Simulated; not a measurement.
We consider body-centred tetragonal In, described by PBE (plane waves, PAW).

Numerical settings: plane-wave cutoff 520 eV, 24×24×24 k mesh, Fermi–Dirac smearing 0.05 eV, scalar-relativistic PAW data made under PBE.

Shape and atoms are relaxed at each volume.

Pressure at four volumes; x = ln(V/27.468 Å³). One pressure is withheld.

```json
[
 {"V (Å³/atom)": "26.369", "x": "-0.0408", "P (GPa)": "1.614"},
 {"V (Å³/atom)": "27.468", "x": "0.0000", "P (GPa)": "0.002"},
 {"V (Å³/atom)": "28.017", "x": "0.0198", "P (GPa)": "-0.667"},
 {"V (Å³/atom)": "28.566", "x": "0.0392", "P (GPa)": "?"}
]
```

Task: Pass a parabola P(x) through the three rows shown, estimate the bulk modulus and its pressure derivative near zero pressure, and predict the withheld pressure.

Result: Slopes between the rows: (0.002 − (1.614))/(0.0000 − (-0.0408)) = -39.51 and (-0.667 − (0.002))/(0.0198 − (0.0000)) = -33.79 GPa. Their difference over the span 0.0606 is c = 5.72/0.0606 = 94.4 GPa, so P(x) = 1.614 + (-39.51)(x − (-0.0408)) + 94.4 (x − (-0.0408))(x − (0.0000)). At the middle row B = −dP/dx = −[-39.51 + 94.4 × 0.0408] = 35.7 GPa, and B′ = dB/dP = 2c/B = 5.3. At x = 0.0392 the parabola gives -1.251 GPa; the run gives -1.257 GPa. The Birch–Murnaghan fit to the energies at all volumes has B0 = 35.5 GPa and B′ = 5.2.

Measured, for comparison: bulk modulus 44.7 GPa (copied from a table, unchecked, extrapolated to 0 K and zero-point effects removed; as tabulated in Lejaeghere et al. (2013), arXiv:1204.2733). Computed less measured: bulk modulus not scored (unchecked).

Spin–orbit coupling is not included.
